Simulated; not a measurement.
**Property card for SiOs**

SiOs:
```
SiOs
1.0
    4.75781     0.00000     0.00000
    0.00000     4.75781     0.00000
    0.00000     0.00000     4.75781
Si Os
4 4
Direct
  0.16446   0.33554   0.66446
  0.33554   0.66446   0.16446
  0.66446   0.16446   0.33554
  0.83554   0.83554   0.83554
  0.87641   0.62359   0.37641
  0.62359   0.37641   0.87641
  0.37641   0.87641   0.62359
  0.12359   0.12359   0.12359
```

Space group P2_13 (No. 198); conventional cell a = 4.758 Å, b = 4.758 Å, c = 4.758 Å, α = 90.00°, β = 90.00°, γ = 90.00°.

Method: plane-wave PAW r²SCAN. The cell and atoms are relaxed at this level. Other levels are named where they apply.

Cell and energy:

- Volume per atom: 13.46 Å³
- Density: 13.46 g/cm³
- Formation energy from the elements (no fitted shifts): -0.38 eV/atom

Electronic structure:

- Band gap: 0.61 eV (indirect)
- Valence-band maximum: on the Γ–X line, 57 % of the way from Γ
- Conduction-band minimum: off the standard path, at k = (0.000, -0.052, 0.396) in fractions of the reciprocal vectors
- Smallest direct gap on the standard path: 0.67 eV
- Electron effective mass: 0.80, 4.1, 7.8 mₑ (principal values)
- Hole effective mass: 0.65, 1.2, 1.5 mₑ (principal values)
- HSE06 gap on the r²SCAN cell: 1.14 eV
- Gap with spin–orbit coupling: 0.29 eV
- Z2 indices of the occupied bands with spin–orbit coupling: 0;(000)

Mechanics:

- Bulk modulus (Birch–Murnaghan fit): 225 GPa
- Pressure derivative B′: 5.2

Measured values beside these (the calculation is for a static lattice, so differences also hold thermal and zero-point effects unless the basis says static lattice):

```tsv
quantity	measured	r²SCAN	basis and source
ΔH_f (eV/atom)	-0.41	-0.38	room temperature; 298 K; as given in Amanda Wang, Ryan Kingsbury, Matthew McDermott et al., Scientific Reports (2021), doi:10.1038/s41598-021-94550-5
```

The workflow started from a Materials Project entry (that database holds measured and hypothetical structures alike); the Crystallography Open Database files this formula in space group No. 198, but the cells were not matched. Whether it is the stable phase at ambient conditions was not checked. Symmetry was held in the r²SCAN relaxation; whether a distortion lowers the energy is not shown. No spin polarisation was allowed. The references are the lowest solids computed at this level, not always the standard phases. Spin–orbit coupling is left out wherever it is not named.

Potentials: the later of the program's two PAW sets.
